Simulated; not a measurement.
With DFT-PBEsol with PAW potentials, CeO$_{2}$ in the fluorite structure (Fm-3m) relaxes to a = 5.398 Å. Ce has 8 nearest neighbours from 2.34 Å (cubic); O has 4 nearest neighbours from 2.34 Å (tetrahedral). Its formation energy from the elements is -334 kJ/mol of atoms, with no fitted shifts.

The Kohn–Sham gap is 1.98 eV (indirect). The valence maximum lies on the K–Γ line, 28 % of the way from K and the conduction minimum at L (4 equivalent valleys). Gap from PBEsol with spin–orbit coupling: 1.90 eV. Electrons at the band edge weigh 1.3, 11, 11 mₑ (principal values). The hole mass is 1.1, 1.3, 2.0 mₑ (principal values).

An equation-of-state fit gives a bulk modulus of 192 GPa. The relaxed-ion elastic constants in GPa are C11 = 358, C12 = 109, C44 = 59.2. The elastic constants imply a Debye temperature near 469 K. Perturbation theory gives ε∞ = 7.77. Letting the ions move raises it to ε0 = 28.6. Born charges are Ce +5.77, O -2.88 e. The phonon dispersion is stable (no imaginary branch). Without the LO–TO term the highest mode at Γ lies at 13.02 THz.

Measured, for comparison: a (Å) 5.391 [0 K or low temperature; 0 K; as given in arXiv:2411.06536] against 5.398; B₀ (GPa) 220 [room temperature; as given in High Pressure Brillouin Spectroscopy and X-ray Diffraction of Cerium Dioxide, PMC8269805] against 192; ε∞ 5.31 [temperature not stated; as given in Toward a consistent prediction of defect chemistry in CeO2 (PMC9835833)] against 7.77. The calculation is for a static lattice.

The PBEsol relaxation kept the symmetry of its start. The run is not spin-polarised. The 4f shell is in the valence. No Hubbard U is applied. The references are the lowest solids computed at this level, not always the standard phases (solids in place of the gases). Spin–orbit coupling is left out wherever it is not named.

Potentials: the later of the program's two PAW sets.
